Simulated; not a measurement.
Screening note. A high bulk conductivity rests on phonons with long mean free paths, and thin layers cut exactly those.

The reference row is GaAs. Boundaries 100 nm apart add a scattering rate |v|/L to each mode. Flux 2 GW/m² across the layer.

Methods, by column: bulk κ: r²SCAN, phonon Boltzmann equation with three-phonon and isotope scattering, 300 K, full solution, mean over directions; bulk κ by relaxation time, film κ, the median mean free path: r²SCAN, phonon Boltzmann equation with three-phonon and isotope scattering, 300 K, relaxation-time approximation.

Runs started from generated or typed cells of the structure named: MgS; GaAs; Si; cubic BN; Ge; ZnTe. Of the phases: the Γ and L minima of Ge lie closer than these levels can tell, and the real crystal has its minimum at L. Over 15 meV/atom above the lowest phase of their formula at hand: AlN (24 meV/atom, r²SCAN), cubic BN (60 meV/atom, r²SCAN without a dispersion correction, against a layered phase; the real phases lie much closer in energy, and this figure doesn't settle their order). Spin–orbit coupling is left out unless named.

| crystal | bulk κ (W/(m·K)) | bulk κ, relaxation time (W/(m·K)) | κ at 100 nm (W/(m·K)) | median mean free path (nm) | measured κ near 300 K (W/(m·K)) |
|---|---|---|---|---|---|
| AlN (zinc blende) | 290 | 260 | 100 | 150 | – |
| MgS (rock salt) | 23 | 21 | 15 | 20 | – |
| GaAs (zinc blende), reference | 48 | 45 | 18 | 150 | – |
| LiCl (rock salt) | 4.4 | 4.2 | 3.6 | 10 | – |
| Si (diamond type) | 150 | 150 | 48 | 220 | – |
| cubic BN | 780 | 700 | 200 | 270 | 760 |
| Ge (diamond type) | 57 | 54 | 21 | 160 | 58 |
| ZnTe (zinc blende) | 22 | 21 | 7.8 | 290 | 18 |

Model: share kept = film value/bulk value, both by relaxation time; drop = flux × thickness/κ; relative value = κ_film/κ_film,ref.

### Question
From the table, find share kept, temperature drop and relative film κ for cubic BN.

### Answer

- share kept: 100 × 200/700 = 29 %
- temperature drop: 2 GW/m² × 100 nm/200 = 1.0 K
- relative film κ: 200/18 = 11.1

### Question
Rank all rows by relative film κ, highest first.

### Answer
The same steps for every row:

| crystal | share kept (%) | temperature drop (K) | film κ (relative) |
|---|---|---|---|
| AlN (zinc blende) | 38 | 2.0 | 5.6 |
| MgS (rock salt) | 71 | 13 | 0.83 |
| GaAs (zinc blende), reference | 40 | 11 | 1.00 |
| LiCl (rock salt) | 86 | 56 | 0.20 |
| Si (diamond type) | 32 | 4.2 | 2.7 |
| cubic BN | 29 | 1.0 | 11.1 |
| Ge (diamond type) | 39 | 9.5 | 1.17 |
| ZnTe (zinc blende) | 37 | 26 | 0.43 |

By relative film κ (highest first): cubic BN (11.1 ± 2.0), AlN (5.6 ± 1.0), Si (2.7 ± 0.48), Ge (1.17 ± 0.21) ≈ GaAs (1.00 ± 0.18) ≈ MgS (0.83 ± 0.15), ZnTe (0.43 ± 0.078), LiCl (0.20 ± 0.036). The ± follows from allowances picked for this note (film κ 15 %, 10 % for the model), carried to first order and added in quadrature, each row's own inputs moving alone; ≈ joins neighbours closer than their two ± added in quadrature. On this figure 3 of 7 candidates do clearly better than the reference.

### Question
How does bulk κ go with the median mean free path in this set, and what is the usual reason?

### Answer
The usual expectation is that bulk κ rises with the median mean free path (κ is heat capacity times speed times path, and the path varies most). These rows show that weakly (rank correlation 0.40 over 8 rows); without ZnTe it is 0.85.

Bulk κ, computed minus measured: cubic BN +3 %, Ge −2 %, ZnTe +22 %.

Four-phonon, defect and interface scattering are left out, and supercells and meshes follow a common rule, not a convergence test for each crystal. Rows were sampled with a lean to familiar crystals, related or not, whatever their agreement with measurement; tables with many equal figures were not kept. As a rule kept out of such tables: 4f compounds, open-shell compounds run without a Hubbard term, cells found unstable in the tests at hand, cells close to a higher symmetry, and runs set to a pressure or over 12 % in volume from the crystal's fullest run. A dash marks a value that is not given here.

A measured value of the kinds listed is shown where the reference table holds a checked lead value of that kind for the structure, not marked there as doubtful, approximate or recalled, whatever its agreement with ours; values from the Materials Project, the COD, web pages and sources after 2024 are not used, and direct gaps only where our runs find the gap direct. Sources of the measured entries: cubic BN κ (lattice; room temperature; 300 K), ZnTe κ (lattice; room temperature; 300 K), as given in Toher et al. 2017, arXiv:1611.05714. Ge κ (lattice; room temperature; 300 K), as given in arXiv:1611.05481.
